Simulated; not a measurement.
# C₂H₅F₂NO: single points with varied inputs

How do the results and run time of C₂H₅F₂NO respond when the settings are drawn wide?

Computed with an electronic-structure code, Gaussian basis. Level: the settings change from run to run.

### 1 The geometry

The structure was relaxed beforehand with PBE0-D4 in a triple-zeta def2 set.

11 atoms, charge 0, spin multiplicity 1.

Atoms are counted from 1 here; the program's logs count them from 0.

Bond lengths: N1–C2 1.452 Å, N1–H7 1.012 Å, N1–H8 1.010 Å, C2–C3 1.521 Å, C2–H9 1.091 Å, C2–H10 1.095 Å, C3–O4 1.346 Å, C3–F5 1.373 Å, C3–F6 1.346 Å, O4–H11 0.975 Å. Angles: C2–N1–H7 111.4°, C2–N1–H8 111.9°, H7–N1–H8 108.2°, N1–C2–C3 107.9°, N1–C2–H9 109.1°, N1–C2–H10 115.3°, C3–C2–H9 107.0°, C3–C2–H10 108.7°, H9–C2–H10 108.5°, C2–C3–O4 112.6°, C2–C3–F5 108.7°, C2–C3–F6 110.5°, O4–C3–F5 110.2°, O4–C3–F6 109.2°, F5–C3–F6 105.6°, C3–O4–H11 104.6°.

### 2 RPBE/def2-mTZVPP

in.yaml

```yaml
crystal:
  periodic: [false, false, false]
  atoms:
    - {symbol: N, position_ang: [0.380964, -1.212597, -0.472304]}
    - {symbol: C, position_ang: [0.609021, -0.055787, 0.374940]}
    - {symbol: C, position_ang: [-0.517283, 0.936008, 0.126490]}
    - {symbol: O, position_ang: [-1.725655, 0.345592, 0.081758]}
    - {symbol: F, position_ang: [-0.269193, 1.596057, -1.051332]}
    - {symbol: F, position_ang: [-0.525086, 1.887613, 1.078834]}
    - {symbol: H, position_ang: [0.710636, -1.051294, -1.415184]}
    - {symbol: H, position_ang: [0.840910, -2.037113, -0.114923]}
    - {symbol: H, position_ang: [0.540440, -0.359740, 1.420541]}
    - {symbol: H, position_ang: [1.565875, 0.454323, 0.223763]}
    - {symbol: H, position_ang: [-1.545030, -0.560059, -0.232083]}
basis:
  gaussian: {orbitals: def2-mTZVPP}
hamiltonian: {xc: {name: RPBE}}
output: {forces: true}
```

The run is started by

```bash
> dft run in.yaml --threads 4 --pin off --events-out ev --progress --plain --max-ram 10444MiB
```

The program printed, shortened:

```text
Functional definition: RPBE
  name "RPBE"
  cite "Hammer, Hansen & Nørskov, Phys. Rev. B 59, 7413 (1999) doi:10.1103/PhysRevB.59.7413"
  cite "Perdew, Burke & Ernzerhof, Phys. Rev. Lett. 77, 3865 (1996) doi:10.1103/PhysRevLett.77.3865"
[...]
1267 factors; their error is unknown
[...]
mean field -11130.26974452 eV, -409.0298687432 hartree, gradient 1.2e-5 eV, S^2 0.000000; 0 other end points of the search recorded, 0 dependent functions left out
[...]
reference -11130.26977044 eV, -409.0298696960 hartree; 25, 25 occupied and 134, 134 virtual orbitals, 1267 factors
Total energy: -11130.26977044 eV, -409.0298696960 hartree
Atom 0 at     0.380964    -1.212597    -0.472304 Å, force    -0.457804    -0.364716    -0.148449 eV/Å
Atom 1 at     0.609021    -0.055787     0.374940 Å, force     0.367810     0.066372     0.259466 eV/Å
Atom 2 at    -0.517283     0.936008     0.126490 Å, force     0.246144    -0.534843     0.106806 eV/Å
Atom 3 at    -1.725655     0.345592     0.081758 Å, force    -1.228824     0.027350     0.172730 eV/Å
Atom 4 at    -0.269193     1.596057    -1.051332 Å, force     0.269746     0.684237    -1.232755 eV/Å
Atom 5 at    -0.525086     1.887613     1.078834 Å, force    -0.015287     0.967926     1.024937 eV/Å
Atom 6 at     0.710636    -1.051294    -1.415184 Å, force     0.179339     0.041760    -0.398209 eV/Å
Atom 7 at     0.840910    -2.037113    -0.114923 Å, force     0.234475    -0.369465     0.125131 eV/Å
Atom 8 at     0.540440    -0.359740     1.420541 Å, force     0.021085    -0.106574     0.294428 eV/Å
Atom 9 at     1.565875     0.454323     0.223763 Å, force     0.299599     0.135309    -0.018311 eV/Å
Atom 10 at    -1.545030    -0.560059    -0.232083 Å, force     0.083717    -0.547355    -0.185774 eV/Å
Dipole moment:     0.539758    -0.694601    -0.038200 e Å
```

Wall time 1.6 s (4 threads of Arm Neoverse V1, shared host).

Largest force 1.435 eV/Å, dipole 4.23 D.

### 3 PBEsol/aug-cc-pVDZ

This run has D3(BJ) dispersion, high accuracy.

in.yaml: that of step 2 with these lines changed.

```diff
@@ -15,4 +15,5 @@
 basis:
-  gaussian: {orbitals: def2-mTZVPP}
-hamiltonian: {xc: {name: RPBE}}
+  gaussian: {orbitals: aug-cc-pVDZ}
+hamiltonian: {xc: {name: PBEsol}, dispersion: d3bj}
+accuracy: high
 output: {forces: true}
```

Launched as before.

The program printed, shortened:

```text
Functional definition: PBEsol
  name "PBEsol"
  cite "Perdew et al., Phys. Rev. Lett. 100, 136406 (2008) doi:10.1103/PhysRevLett.100.136406"
  cite "Perdew, Burke & Ernzerhof, Phys. Rev. Lett. 77, 3865 (1996) doi:10.1103/PhysRevLett.77.3865"
  parent pbesol
[...]
3715 factors; integrals over basis functions are off by at most 3.4e-9 eV
[...]
mean field -11079.40687910 eV, -407.1606929153 hartree, gradient 6.3e-8 eV, S^2 0.000000; 0 other end points of the search recorded, 0 dependent functions left out
[...]
reference -11079.40688641 eV, -407.1606931839 hartree; 25, 25 occupied and 158, 158 virtual orbitals, 3715 factors
Total energy: -11079.47205368 eV, -407.1630880370 hartree
Atom 0 at     0.380964    -1.212597    -0.472304 Å, force    -0.599986     0.217297     0.219450 eV/Å
Atom 1 at     0.609021    -0.055787     0.374940 Å, force    -0.182896    -0.042490    -0.225908 eV/Å
Atom 2 at    -0.517283     0.936008     0.126490 Å, force     0.195881    -0.626689     0.125288 eV/Å
Atom 3 at    -1.725655     0.345592     0.081758 Å, force    -0.736472     0.446590     0.241629 eV/Å
Atom 4 at    -0.269193     1.596057    -1.051332 Å, force     0.190114     0.453353    -0.809763 eV/Å
Atom 5 at    -0.525086     1.887613     1.078834 Å, force    -0.007135     0.644091     0.657212 eV/Å
Atom 6 at     0.710636    -1.051294    -1.415184 Å, force     0.198859     0.083264    -0.597044 eV/Å
Atom 7 at     0.840910    -2.037113    -0.114923 Å, force     0.274623    -0.540731     0.205477 eV/Å
Atom 8 at     0.540440    -0.359740     1.420541 Å, force    -0.040328    -0.151457     0.529319 eV/Å
Atom 9 at     1.565875     0.454323     0.223763 Å, force     0.485891     0.282837    -0.079368 eV/Å
Atom 10 at    -1.545030    -0.560059    -0.232083 Å, force     0.221449    -0.766067    -0.266293 eV/Å
Dipole moment:     0.558060    -0.703064    -0.033178 e Å
```

It took 11 s on 4 threads of Arm Neoverse V1, shared host; peak memory 0.92 GiB.

Largest force 0.947 eV/Å, dipole 4.31 D.

### 4 wB97X-V/def2-mTZVP

in.yaml: that of step 3 with these lines changed.

```diff
@@ -15,5 +15,3 @@
 basis:
-  gaussian: {orbitals: aug-cc-pVDZ}
-hamiltonian: {xc: {name: PBEsol}, dispersion: d3bj}
-accuracy: high
-output: {forces: true}
+  gaussian: {orbitals: def2-mTZVP}
+hamiltonian: {xc: {name: wB97X-V}}
```

Same command.

The program printed, shortened:

```text
Functional definition: wB97X-V
  name "wB97X-V"
  cite "Mardirossian & Head-Gordon, Phys. Chem. Chem. Phys. 16, 9904 (2014) doi:10.1039/C3CP54374A"
  cite "Becke, J. Chem. Phys. 107, 8554 (1997) doi:10.1063/1.475007"
  cite "Vydrov & Van Voorhis, J. Chem. Phys. 133, 244103 (2010) doi:10.1063/1.3521275"
[...]
      + integral(e_c_pw_opposite_spin*poly(b97_u_opposite, cos0, cos1)) + vv10(b, c)
1164 factors; their error is unknown
315 factors; integrals over basis functions are off by at most 8.9e-6 eV
[...]
mean field -11127.34783957 eV, -408.9224907169 hartree, gradient 6.6e-5 eV, S^2 0.000000; 0 other end points of the search recorded, 0 dependent functions left out
reference -11127.34783802 eV, -408.9224906600 hartree; 25, 25 occupied and 109, 109 virtual orbitals, 1164 factors
Total energy: -11127.34783802 eV, -408.9224906600 hartree
```

Wall time 4.5 s (4 threads of Arm Neoverse V1, shared host).

### 5 PBEsol/aug-cc-pVTZ

Set apart from the defaults: D4 dispersion.

in.yaml: that of step 4 with these lines changed.

```diff
@@ -15,3 +15,3 @@
 basis:
-  gaussian: {orbitals: def2-mTZVP}
-hamiltonian: {xc: {name: wB97X-V}}
+  gaussian: {orbitals: aug-cc-pVTZ}
+hamiltonian: {xc: {name: PBEsol}, dispersion: d4}
```

The command is unchanged.

The program printed:

```text
Functional definition: PBEsol
  name "PBEsol"
  cite "Perdew et al., Phys. Rev. Lett. 100, 136406 (2008) doi:10.1103/PhysRevLett.100.136406"
  cite "Perdew, Burke & Ernzerhof, Phys. Rev. Lett. 77, 3865 (1996) doi:10.1103/PhysRevLett.77.3865"
  parent pbesol
  exchange = pbesol_x
  correlation = pbesol_c
1550 factors; their error is unknown
mean field evaluation 1: about -11069.2782 eV, gradient 8.5e1 eV
mean field evaluation 2: about -11034.9557 eV, gradient 1.5e2 eV
mean field evaluation 4: about -11082.1962 eV, gradient 1.3e1 eV
mean field evaluation 8: about -11082.4393 eV, gradient 3.4e-1 eV
mean field evaluation 16: about -11082.3864 eV, gradient 1.8e-3 eV
mean field -11082.38635113 eV, -407.2701864927 hartree, gradient 2.6e-5 eV, S^2 0.000000; 0 other end points of the search recorded, 0 dependent functions left out
reference -11082.38640873 eV, -407.2701886097 hartree; 25, 25 occupied and 366, 366 virtual orbitals, 1550 factors
Total energy: -11082.44591156 eV, -407.2723752982 hartree
```

Wall time 4.6 s (4 threads of Arm Neoverse V1, shared host); peak memory 0.68 GiB.

### 6 PBE-QIDH/pcseg-2

Set apart from the defaults: multiplicity 3.

in.yaml: that of step 5 with these lines changed.

```diff
@@ -15,3 +15,4 @@
 basis:
-  gaussian: {orbitals: aug-cc-pVTZ}
-hamiltonian: {xc: {name: PBEsol}, dispersion: d4}
+  gaussian: {orbitals: pcseg-2}
+magnetization: {spin_polarized: true, initial_magnetization: 2}
+hamiltonian: {xc: {name: PBE-QIDH}}
```

Launched as before.

The program printed, shortened:

```text
Functional definition: PBE-QIDH
  name "PBE-QIDH"
  cite "Brémond, Sancho-García, Pérez-Jiménez & Adamo, J. Chem. Phys. 141, 031101 (2014) doi:10.1063/1.4890314"
  cite "Perdew, Burke & Ernzerhof, Phys. Rev. Lett. 77, 3865 (1996) doi:10.1103/PhysRevLett.77.3865"
[...]
1494 factors; integrals over basis functions are off by at most 9.3e-4 eV
[...]
a density is far from that of the atoms, so the factors are made again for it
1507 factors; integrals over basis functions are off by at most 9.3e-4 eV
[...]
mean field -11098.84423666 eV, -407.8750026304 hartree, gradient 7.5e-6 eV, S^2 2.006709; 3 other end points of the search recorded, 0 dependent functions left out
6 core orbitals not correlated: weight in the atoms' cores, before any rotation towards them, 1.000 or more for the frozen orbitals, at most 0.000 for the correlated occupied ones
reference -11098.84425194 eV, -407.8750031921 hartree; 20, 18 occupied and 224, 226 virtual orbitals, 1507 factors
second order -37.36836005 eV of doubles, -0.00000000 eV of singles
Total energy: -11111.30037196 eV, -408.3327571596 hartree
```

Wall time 34 s (4 threads of Arm Neoverse V1, shared host); peak memory 0.88 GiB.

⟨S²⟩ 2.007.

### 7 PBEsol/aug-cc-pVTZ

Options: atoms shaken by 0.08 Å, D4 dispersion.

in.yaml

```yaml
crystal:
  periodic: [false, false, false]
  atoms:
    - {symbol: N, position_ang: [0.254309, -1.220035, -0.413210]}
    - {symbol: C, position_ang: [0.558421, -0.082471, 0.398377]}
    - {symbol: C, position_ang: [-0.511718, 0.945656, 0.216479]}
    - {symbol: O, position_ang: [-1.830552, 0.396392, 0.111376]}
    - {symbol: F, position_ang: [-0.196018, 1.538968, -1.047622]}
    - {symbol: F, position_ang: [-0.406522, 1.930216, 1.117594]}
    - {symbol: H, position_ang: [0.621380, -1.060987, -1.399922]}
    - {symbol: H, position_ang: [0.845615, -1.928686, -0.074867]}
    - {symbol: H, position_ang: [0.563357, -0.352577, 1.391353]}
    - {symbol: H, position_ang: [1.665940, 0.373400, 0.046008]}
    - {symbol: H, position_ang: [-1.573360, -0.542291, -0.265561]}
basis:
  gaussian: {orbitals: aug-cc-pVTZ}
hamiltonian: {xc: {name: PBEsol}, dispersion: d4}
```

The command is unchanged.

The program printed:

```text
Functional definition: PBEsol
  name "PBEsol"
  cite "Perdew et al., Phys. Rev. Lett. 100, 136406 (2008) doi:10.1103/PhysRevLett.100.136406"
  cite "Perdew, Burke & Ernzerhof, Phys. Rev. Lett. 77, 3865 (1996) doi:10.1103/PhysRevLett.77.3865"
  parent pbesol
  exchange = pbesol_x
  correlation = pbesol_c
1550 factors; their error is unknown
mean field evaluation 1: about -11068.5407 eV, gradient 8.4e1 eV
mean field evaluation 2: about -11031.8239 eV, gradient 1.5e2 eV
mean field evaluation 4: about -11081.3597 eV, gradient 1.4e1 eV
mean field evaluation 8: about -11081.6892 eV, gradient 1.7e-1 eV
mean field evaluation 16: about -11081.6304 eV, gradient 1.1e-3 eV
mean field -11081.63035220 eV, -407.2424040444 hartree, gradient 2.2e-5 eV, S^2 0.000000; 0 other end points of the search recorded, 0 dependent functions left out
reference -11081.63040947 eV, -407.2424061491 hartree; 25, 25 occupied and 366, 366 virtual orbitals, 1550 factors
Total energy: -11081.69001949 eV, -407.2445967771 hartree
```

Run time: 4.9 s. Hardware: 4 threads of Arm Neoverse V1, shared host; peak memory 0.68 GiB.

(Part 1 of 2 ends here.)
